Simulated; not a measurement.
**AlO+ (quintet): correlated methods under varied settings**

What do other methods and options give for AlO+ (quintet) at this geometry, and how long do they take?

Program: an electronic-structure code, Gaussian basis. Level of theory: the settings change from run to run. These are calculated values, not measurements.

13 further runs of the same task are left out: 4 for a known fault of the program, 3 that didn't finish, 6 set aside as unsound or not needed.

### 1 The geometry

The geometry is a PBE0/def2-TZVP stationary point (not a proven minimum) of the parent state, kept for this charge and spin.

2 atoms, charge 1, spin multiplicity 5.

Atoms are counted from 1 here; the program's logs count them from 0.

Bond lengths: Al1–O2 1.733 Å.

### 2 CASCI(6,5)/cc-pVDZ

The input, in.yaml:

```yaml
crystal:
  periodic: [false, false, false]
  atoms:
    - {symbol: Al, position_ang: [0.000000, 0.000000, 0.000000]}
    - {symbol: O, position_ang: [0.000000, 0.000000, 1.732900]}
basis:
  gaussian: {orbitals: cc-pVDZ}
total_charge: 1
magnetization: {spin_polarized: false, initial_magnetization: 4}
correlation: {active_space: {window: {electrons: 6, orbitals: 5}, fixed_orbitals: true}}
scf: {lower_state_search: full}
```

Launch:

```console
$ dft run in.yaml --threads 1 --pin off --events-out ev --progress --plain --max-ram 2393MiB
```

What it wrote:

```text
Functional definition: HF
  name "HF"
  cite "Fock, Z. Phys. 61, 126 (1930) doi:10.1007/BF01340294"
  parent pbe
  exchange = exact_x
  correlation = 0
309 factors; integrals over basis functions are off by at most 6.5e-4 eV
mean field evaluation 1: about -8605.9203 eV, gradient 1.3e1 eV
mean field evaluation 2: about -8605.9941 eV, gradient 1.2e1 eV
mean field evaluation 4: about -8606.8919 eV, gradient 1.4e0 eV
mean field evaluation 8: about -8606.9092 eV, gradient 1.2e-1 eV
mean field evaluation 16: about -8606.9058 eV, gradient 9.1e-1 eV
mean field evaluation 32: about -8606.9060 eV, gradient 5.0e-1 eV
mean field evaluation 64: about -8603.9026 eV, gradient 7.2e-1 eV
mean field evaluation 96: about -8606.9089 eV, gradient 1.8e-1 eV
mean field evaluation 128: about -8603.9736 eV, gradient 1.2e0 eV
mean field -8606.90926288 eV, -316.2980814384 hartree, gradient 4.1e-6 eV, S^2 6.000000; 12 other end points of the search recorded, 0 dependent functions left out
reference -8606.90926288 eV, -316.2980814384 hartree; 12, 8 occupied and 20, 24 virtual orbitals, 309 factors
state -8606.90926288 eV, -316.2980814384 hartree
Total energy: -8606.90926288 eV, -316.2980814384 hartree
```

Wall time 0.36 s (1 thread of Arm Neoverse V2, shared host).

From the report: 2 determinants; active occupations 2.00, 1.00, 1.00, 1.00, 1.00. With so small a space the active step adds no correlation: the energy is the mean field's.

### 3 CCSD(T)/cc-pVTZ

The input, in.yaml:

```yaml
crystal:
  periodic: [false, false, false]
  atoms:
    - {symbol: Al, position_ang: [0.000000, 0.000000, 0.000000]}
    - {symbol: O, position_ang: [0.000000, 0.000000, 1.732900]}
basis:
  gaussian: {orbitals: cc-pVTZ}
total_charge: 1
magnetization: {spin_polarized: false, initial_magnetization: 4}
hamiltonian: {xc: {name: r2SCAN}}
correlation: {method: ccsd_t, electrons: outside_noble_gas}
output: {forces: true}
```

Launched as before.

What it wrote:

```text
Functional definition: r2SCAN
  name "r2SCAN"
  cite "Furness, Kaplan, Ning, Perdew & Sun, J. Phys. Chem. Lett. 11, 8208 (2020) doi:10.1021/acs.jpclett.0c02405"
  cite "Furness, Kaplan, Ning, Perdew & Sun, J. Phys. Chem. Lett. 11, 9248 (2020) doi:10.1021/acs.jpclett.0c03077"
  parent r2scan
  parameter k0 = 0.174
  parameter k1 = 0.065
  parameter a1 = 4.9479
  exchange = r2scan_x(k0 = k0, k1 = k1, a1 = a1)
  correlation = r2scan_c
400 factors; integrals over basis functions are off by at most 1.1e-3 eV
mean field evaluation 1: about -8623.1925 eV, gradient 3.8e1 eV
mean field evaluation 2: about -8623.1903 eV, gradient 3.8e1 eV
mean field evaluation 4: about -8626.0850 eV, gradient 5.1e0 eV
mean field evaluation 8: about -8626.1774 eV, gradient 2.9e-2 eV
mean field evaluation 16: about -8626.1774 eV, gradient 5.1e-5 eV
mean field evaluation 32: about -8626.0904 eV, gradient 2.8e0 eV
mean field -8626.17739653 eV, -317.0061722895 hartree, gradient 2.2e-7 eV, S^2 6.000000; 6 other end points of the search recorded, 0 dependent functions left out
mean field evaluation 64: about -8608.1387 eV, gradient 3.2e-4 eV
6 core orbitals not correlated: weight in the atoms' cores, before any rotation towards them, 1.000 or more for the frozen orbitals, at most 0.000 for the correlated occupied ones
reference -8607.74056298 eV, -316.3286311534 hartree; 6, 2 occupied and 52, 56 virtual orbitals, 400 factors
second order -4.26176568 eV of doubles, -0.23831594 eV of singles
cycle   1  -4.82842284 eV  change   -3.3e-1 eV  update   3.5e-2
cycle   2  -4.93095762 eV  change   -1.0e-1 eV  update   1.3e-2
cycle   3  -4.94673619 eV  change   -1.6e-2 eV  update   5.5e-3
cycle   4  -4.94493568 eV  change    1.8e-3 eV  update   2.3e-3
cycle   5  -4.94535090 eV  change   -4.2e-4 eV  update   1.0e-3
cycle   6  -4.94579159 eV  change   -4.4e-4 eV  update   5.5e-4
cycle   7  -4.94582722 eV  change   -3.6e-5 eV  update   2.7e-4
cycle   8  -4.94582694 eV  change    2.9e-7 eV  update   1.1e-4
cycle   9  -4.94581622 eV  change    1.1e-5 eV  update   4.7e-5
cycle  10  -4.94581526 eV  change    9.5e-7 eV  update   1.9e-5
cycle  11  -4.94581746 eV  change   -2.2e-6 eV  update   7.5e-6
cycle  12  -4.94581529 eV  change    2.2e-6 eV  update   2.5e-6
cycle  13  -4.94581493 eV  change    3.6e-7 eV  update   9.6e-7
cycle  14  -4.94581470 eV  change    2.3e-7 eV  update   4.0e-7
perturbative correction -0.10693848 eV, -0.0039299166 hartree
the calculation of the forces begins
Total energy: -8612.79331616 eV, -316.5143164080 hartree
Atom 0 at     0.000000     0.000000     0.000000 Å, force     0.000000     0.000000    -6.488725 eV/Å
Atom 1 at     0.000000     0.000000     1.732900 Å, force    -0.000000    -0.000000     6.488725 eV/Å
Dipole moment:    -0.000000     0.000000    -0.023331 e Å
```

It took 11 s on 1 thread of Arm Neoverse V2, shared host.

From the report: correlation -5.0528 eV; T1 0.018; largest double amplitude 0.05. The orbitals are Kohn-Sham ones, so correlation energy and T1 don't compare with those on Hartree-Fock orbitals.

### 4 MRCISD+Q(6,6)/STO-3G

The input, in.yaml:

```yaml
crystal:
  periodic: [false, false, false]
  atoms:
    - {symbol: Al, position_ang: [0.000000, 0.000000, 0.000000]}
    - {symbol: O, position_ang: [0.000000, 0.000000, 1.732900]}
basis:
  gaussian: {orbitals: STO-3G}
total_charge: 1
magnetization: {spin_polarized: false, initial_magnetization: 4}
correlation: {method: fic_mrcisd_q, electrons: all, active_space: {window: {electrons: 6, orbitals: 6}}}
accuracy: high
```

Launched as before.

What it wrote:

```text
Functional definition: HF
  name "HF"
  cite "Fock, Z. Phys. 61, 126 (1930) doi:10.1007/BF01340294"
  parent pbe
  exchange = exact_x
  correlation = 0
224 factors; integrals over basis functions are off by at most 2.5e-8 eV
mean field evaluation 1: about -8503.2242 eV, gradient 3.8e0 eV
mean field evaluation 2: about -8503.2537 eV, gradient 3.8e0 eV
mean field evaluation 4: about -8503.4963 eV, gradient 1.3e-1 eV
mean field evaluation 8: about -8503.4965 eV, gradient 5.3e-6 eV
mean field evaluation 16: about -8503.4965 eV, gradient 2.7e-7 eV
mean field -8503.49645360 eV, -312.4977307927 hartree, gradient 1.5e-8 eV, S^2 6.000000; 6 other end points of the search recorded, 0 dependent functions left out
reference -8503.49645360 eV, -312.4977307927 hartree; 12, 8 occupied and 2, 6 virtual orbitals, 224 factors
state -8503.68711795 eV, -312.5047375785 hartree
contracted CI cycle   1: correlation 0.00000000 eV, 0.0000000000 hartree, residual 5.62e0 eV
contracted CI cycle   2: correlation -0.21642429 eV, -0.0079534459 hartree, residual 7.94e-1 eV
contracted CI cycle   3: correlation -0.22540453 eV, -0.0082834638 hartree, residual 2.00e-1 eV
contracted CI cycle   4: correlation -0.22624215 eV, -0.0083142456 hartree, residual 5.68e-2 eV
contracted CI cycle   5: correlation -0.22629562 eV, -0.0083162107 hartree, residual 2.66e-2 eV
contracted CI cycle   6: correlation -0.22630964 eV, -0.0083167258 hartree, residual 1.05e-2 eV
contracted CI cycle   7: correlation -0.22631194 eV, -0.0083168102 hartree, residual 4.24e-3 eV
contracted CI cycle   8: correlation -0.22631214 eV, -0.0083168178 hartree, residual 9.16e-4 eV
contracted CI cycle   9: correlation -0.22631215 eV, -0.0083168181 hartree, residual 1.86e-4 eV
contracted CI cycle  10: correlation -0.22631215 eV, -0.0083168181 hartree, residual 4.62e-5 eV
state -8503.68711795 eV, -312.5047375785 hartree; corrected -8503.91414392 eV, -312.5130806292 hartree
Total energy: -8503.91414392 eV, -312.5130806292 hartree
```

Wall time 0.63 s (1 thread of Arm Neoverse V2, shared host).

From the report: 14 determinants; active occupations 1.99, 1.00, 1.00, 1.00, 1.00, 0.01.

### 5 CCSDT(Q) on ROHF/def2-SVP

The input, in.yaml:

```yaml
crystal:
  periodic: [false, false, false]
  atoms:
    - {symbol: Al, position_ang: [0.000000, 0.000000, 0.000000]}
    - {symbol: O, position_ang: [0.000000, 0.000000, 1.732900]}
basis:
  gaussian: {orbitals: def2-SVP}
total_charge: 1
magnetization: {spin_polarized: false, initial_magnetization: 4}
correlation: {method: ccsdt_q, electrons: outside_noble_gas}
scf: {lower_state_search: off}
```

Same command.

What it wrote:

```text
Functional definition: HF
  name "HF"
  cite "Fock, Z. Phys. 61, 126 (1930) doi:10.1007/BF01340294"
  parent pbe
  exchange = exact_x
  correlation = 0
these checks for a lower state are left out or cut short: stability, starts, cluster_reference, orbital_swaps, neighbouring_geometries, increment
481 factors; integrals over basis functions are off by at most 1.4e-7 eV
mean field evaluation 1: about -8602.0044 eV, gradient 1.2e1 eV
mean field evaluation 2: about -8602.0643 eV, gradient 1.2e1 eV
mean field evaluation 4: about -8602.8663 eV, gradient 1.3e0 eV
mean field evaluation 8: about -8602.8754 eV, gradient 3.5e-4 eV
mean field -8602.87544709 eV, -316.1498414420 hartree, gradient 3.3e-6 eV, S^2 6.000000; 0 other end points of the search recorded, 0 dependent functions left out
6 core orbitals not correlated: weight in the atoms' cores, before any rotation towards them, 1.000 or more for the frozen orbitals, at most 0.000 for the correlated occupied ones
reference -8602.87544709 eV, -316.1498414420 hartree; 6, 2 occupied and 20, 24 virtual orbitals, 481 factors
second order -3.02077486 eV of doubles, -0.11794550 eV of singles
cycle   1  -3.51814618 eV  change   -3.8e-1 eV  update   3.9e-2
cycle   2  -3.66754212 eV  change   -1.5e-1 eV  update   1.7e-2
cycle   3  -3.69582504 eV  change   -2.8e-2 eV  update   8.4e-3
cycle   4  -3.69374728 eV  change    2.1e-3 eV  update   4.0e-3
cycle   5  -3.69366870 eV  change    7.9e-5 eV  update   2.2e-3
cycle   6  -3.69515138 eV  change   -1.5e-3 eV  update   1.4e-3
cycle   7  -3.69604338 eV  change   -8.9e-4 eV  update   9.0e-4
cycle   8  -3.69603702 eV  change    6.4e-6 eV  update   5.5e-4
cycle   9  -3.69581981 eV  change    2.2e-4 eV  update   2.9e-4
cycle  10  -3.69586580 eV  change   -4.6e-5 eV  update   1.7e-4
cycle  11  -3.69597580 eV  change   -1.1e-4 eV  update   9.8e-5
cycle  12  -3.69596312 eV  change    1.3e-5 eV  update   6.0e-5
cycle  13  -3.69595704 eV  change    6.1e-6 eV  update   3.2e-5
cycle  14  -3.69594004 eV  change    1.7e-5 eV  update   1.5e-5
cycle  15  -3.69593491 eV  change    5.1e-6 eV  update   6.9e-6
cycle  16  -3.69593565 eV  change   -7.4e-7 eV  update   2.5e-6
cycle  17  -3.69593620 eV  change   -5.6e-7 eV  update   1.3e-6
cycle  18  -3.69593666 eV  change   -4.6e-7 eV  update   7.4e-7
perturbative correction -0.00158368 eV, -0.0000581991 hartree
Total energy: -8606.57296742 eV, -316.2857228081 hartree
Checks for a lower state left out: stability, starts, cluster_reference, orbital_swaps, neighbouring_geometries, increment
```

Wall time 2.9 s (1 thread of Arm Neoverse V2, shared host).

From the report: correlation -3.6975 eV; T1 0.016; largest double amplitude 0.04.

### 6 CCSD(T) on ROHF/6-31G*

The input, in.yaml:

```yaml
crystal:
  periodic: [false, false, false]
  atoms:
    - {symbol: Al, position_ang: [0.000000, 0.000000, 0.000000]}
    - {symbol: O, position_ang: [0.000000, 0.000000, 1.732900]}
basis:
  gaussian: {orbitals: "6-31G*"}
total_charge: 1
magnetization: {spin_polarized: false, initial_magnetization: 4}
correlation: {method: ccsd_t, electrons: outside_noble_gas, diis_vectors: 4}
accuracy: high
```

Launched as before.

What it wrote:

```text
Functional definition: HF
  name "HF"
  cite "Fock, Z. Phys. 61, 126 (1930) doi:10.1007/BF01340294"
  parent pbe
  exchange = exact_x
  correlation = 0
553 factors; integrals over basis functions are off by at most 3.0e-9 eV
mean field evaluation 1: about -8605.5342 eV, gradient 1.4e1 eV
mean field evaluation 2: about -8605.5790 eV, gradient 1.3e1 eV
mean field evaluation 4: about -8606.4865 eV, gradient 1.4e0 eV
mean field evaluation 8: about -8606.4981 eV, gradient 1.4e-1 eV
mean field evaluation 16: about -8606.4982 eV, gradient 2.5e-8 eV
mean field evaluation 32: about -8606.4982 eV, gradient 1.0e-6 eV
mean field evaluation 64: about -8606.4981 eV, gradient 3.3e-2 eV
mean field evaluation 96: about -8605.0258 eV, gradient 1.6e-1 eV
mean field evaluation 128: about -8604.1787 eV, gradient 1.5e1 eV
mean field evaluation 160: about -8605.2457 eV, gradient 6.0e-2 eV
mean field evaluation 192: about -8603.5694 eV, gradient 1.7e0 eV
mean field -8606.49819399 eV, -316.2829749350 hartree, gradient 2.5e-8 eV, S^2 6.000000; 9 other end points of the search recorded, 0 dependent functions left out
mean field evaluation 224: about -8605.8969 eV, gradient 5.9e0 eV
determinant -8606.49819399 eV, -316.2829749350 hartree, with singles and doubles -8609.96996194 eV, -316.4105600541 hartree
determinant -8605.24571967 eV, -316.2369473529 hartree, with singles and doubles -8608.66558780 eV, -316.3626251887 hartree
determinant -8605.02604729 eV, -316.2288745419 hartree, with singles and doubles -8608.43055833 eV, -316.3539880148 hartree
determinant -8603.59120210 eV, -316.1761449535 hartree, with singles and doubles -8607.27502653 eV, -316.3115230043 hartree
6 core orbitals not correlated: weight in the atoms' cores, before any rotation towards them, 1.000 or more for the frozen orbitals, at most 0.000 for the correlated occupied ones
reference -8606.49819399 eV, -316.2829749350 hartree; 6, 2 occupied and 22, 26 virtual orbitals, 553 factors
second order -2.84817895 eV of doubles, -0.11002321 eV of singles
cycle   1  -3.47198554 eV  change   -2.2e-4 eV  update   6.3e-4
cycle   2  -3.47220251 eV  change   -2.2e-4 eV  update   4.7e-4
cycle   3  -3.47225475 eV  change   -5.2e-5 eV  update   2.3e-4
cycle   4  -3.47220033 eV  change    5.4e-5 eV  update   8.3e-5
cycle   5  -3.47227454 eV  change   -7.4e-5 eV  update   2.5e-5
cycle   6  -3.47229569 eV  change   -2.1e-5 eV  update   1.1e-5
cycle   7  -3.47229799 eV  change   -2.3e-6 eV  update   5.2e-6
cycle   8  -3.47228972 eV  change    8.3e-6 eV  update   2.4e-6
cycle   9  -3.47228876 eV  change    9.6e-7 eV  update   7.0e-7
cycle  10  -3.47228853 eV  change    2.3e-7 eV  update   3.3e-7
cycle  11  -3.47228875 eV  change   -2.2e-7 eV  update   1.3e-7
cycle  12  -3.47228881 eV  change   -6.8e-8 eV  update   4.7e-8
cycle  13  -3.47228883 eV  change   -2.0e-8 eV  update   2.7e-8
cycle  14  -3.47228884 eV  change   -5.8e-9 eV  update   1.7e-8
cycle  15  -3.47228884 eV  change    3.3e-9 eV  update   1.1e-8
cycle  16  -3.47228861 eV  change    2.3e-7 eV  update   4.1e-8
cycle  17  -3.47228857 eV  change    4.1e-8 eV  update   1.6e-8
cycle  18  -3.47228856 eV  change    7.5e-9 eV  update   6.7e-9
cycle  19  -3.47228856 eV  change    2.2e-9 eV  update   3.1e-9
cycle  20  -3.47228856 eV  change    1.3e-9 eV  update   1.5e-9
cycle  21  -3.47228856 eV  change   6.6e-10 eV  update  7.4e-10
perturbative correction -0.04461805 eV, -0.0016396832 hartree
Total energy: -8610.01510060 eV, -316.4122188691 hartree
```

It took 1.5 s on 1 thread of Arm Neoverse V2, shared host.

From the report: correlation -3.5169 eV; T1 0.016; largest double amplitude 0.04.

### 7 The runs in one table

Where basis and cores are those of an earlier UCCSDT(Q)/cc-pVTZ run (-8612.8707 eV), and the state is the same kind, the miss against it is given.

```
                               level         correlated  functions  energy (eV)  from UCCSDT(Q) (meV)    time
                  CASCI(6,5)/cc-pVDZ                            32   -8606.9093                        0.36 s
CCSD(T)/cc-pVTZ (on r2SCAN orbitals)  outside noble gas         64   -8612.7933                  77.4    11 s
                MRCISD+Q(6,6)/STO-3G                all         14   -8503.9141                        0.63 s
           CCSDT(Q) on ROHF/def2-SVP  outside noble gas         32   -8606.5730                         2.9 s
              CCSD(T) on ROHF/6-31G*  outside noble gas         34   -8610.0151                         1.5 s
```

### 8 Outcome

| quantity | value |
| --- | --- |
| runs | 5 |
| quickest | CASCI(6,5)/cc-pVDZ, 0.36 s |
| slowest | CCSD(T)/cc-pVTZ (on r2SCAN orbitals), 11 s |

Total energies in different bases, with other cores or another treatment of relativity can't be set against each other. CCSD(T)/cc-pVTZ (on r2SCAN orbitals) took 29 times as long as CASCI(6,5)/cc-pVDZ; the jobs differ in more than the method. Cores frozen from Kohn-Sham orbitals shift the total energy.
